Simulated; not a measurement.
# B20 (FeSi-type) FeSi

Calculation: dielectric-dependent PBE hybrid (plane waves, PAW).

Numerical settings: plane-wave cutoff 460 eV, 6×6×6 k mesh, Fermi–Dirac smearing 0.01 eV, no spin polarisation, exact-exchange fraction 0.012 as found, scalar-relativistic PAW data made under PBE.

Cell (measured lattice):

```
FeSi
1.0
   -4.48688     0.00000     0.00000
    0.00000    -4.48688     0.00000
    0.00000     0.00000     4.48688
Fe Si
4 4
Direct
  0.86348   0.63652   0.36348
  0.36348   0.86348   0.63652
  0.13652   0.13652   0.13652
  0.63652   0.36348   0.86348
  0.15760   0.34240   0.65760
  0.65760   0.15760   0.34240
  0.84240   0.84240   0.84240
  0.34240   0.65760   0.15760
```

- band gap: 0.20 eV (indirect)
- smallest direct gap on the k points sampled: 0.23 eV
- Γ–Γ gap: 0.75 eV

Measured, for comparison: band gap 0.05 eV (temperature not stated, not corrected to a static lattice, indirect, transport; lower end of the printed range; as tabulated in Tomczak (2018), arXiv:1802.07220). Computed (rounded) less measured: band gap +0.15 eV.

Note: cell and atoms aren't relaxed at this level (largest force component 0.14 eV/Å, pressure -6.6 GPa).

Cost on a shared machine: roughly 10 core-minutes.

The program is a quantum-chemistry and plane-wave code.
